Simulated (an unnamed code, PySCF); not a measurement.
Spectroscopic constants of Li₂, closed-shell singlet (the spin of the measured ground state).

The constants come from a fifth-degree fit in 1/R (seven points, main isotopes). In def2 and cc sets the state is the lowest found near the PBE0 minimum, followed along R. The singlet is held restricted. HF and MP2 rows in def2 and cc sets belong to the determinant that coupled cluster picked by its CCSD energy.

Correlated levels freeze the inner cores; with def2 sets outer-core shells near the valence are correlated too. CBS(a, b) extrapolates the correlation energy as X⁻³ and adds the Hartree–Fock energy of set b. Rows in 3-21G carry no dispersion term and start afresh at each structure.

Programs: unnamed code; PySCF for 3-21G rows. Values without a source in brackets are computed.

D_e counts from each atom's lowest state at the same level, without counterpoise or zero-point energy.

```
level                                  r_e (Å)  ω_e (cm⁻¹)  ω_e x_e (cm⁻¹)  D_e (eV)
-------------------------------------  -------  ----------  --------------  --------
HF/3-21G                                 2.816         340             2.0         -
B2PLYP/def2-TZVPP                        2.719         340             2.3      0.87
MP2/def2-TZVPP                           2.751         338             2.1         -
MP2/def2-QZVPP                           2.727         346             2.1         -
MP2/aug-cc-pV5Z                          2.746         [?]             2.2         -
SCS-MP2/aug-cc-pVTZ                      2.745         341             2.2         -
CCSD(T)/aug-cc-pVTZ                      2.701         345             2.6      1.03
CCSD(T)/CBS(aug-cc-pVQZ, aug-cc-pV5Z)      [?]         [?]             2.6      1.04
```

### Question
Fill in the missing entries.

### Answer

- CCSD(T)/CBS(aug-cc-pVQZ, aug-cc-pV5Z), r_e (Å): 2.698
- CCSD(T)/CBS(aug-cc-pVQZ, aug-cc-pV5Z), ω_e (cm⁻¹): 347
- MP2/aug-cc-pV5Z, ω_e (cm⁻¹): 343

Measured for the ground state: r_e 2.6729 Å [Huber and Herzberg (1979), NIST Chemistry WebBook]. ω_e 351.41 cm-1, ω_e x_e 2.5832 cm-1, B_e 0.67253 cm-1, α_e 0.0070461 cm-1 [Irikura, J. Phys. Chem. Ref. Data 36, 389 (2007)]. D_0 1.035 eV [from 0 K enthalpies of formation in NIST CCCBDB].

Doubts at one or more of the structures used: a restricted determinant that unrestricted orbitals would lower (MP2/def2-TZVPP, MP2/def2-QZVPP, MP2/aug-cc-pV5Z, SCS-MP2/aug-cc-pVTZ, CCSD(T)/aug-cc-pVTZ, CCSD(T)/CBS(aug-cc-pVQZ, aug-cc-pV5Z)).
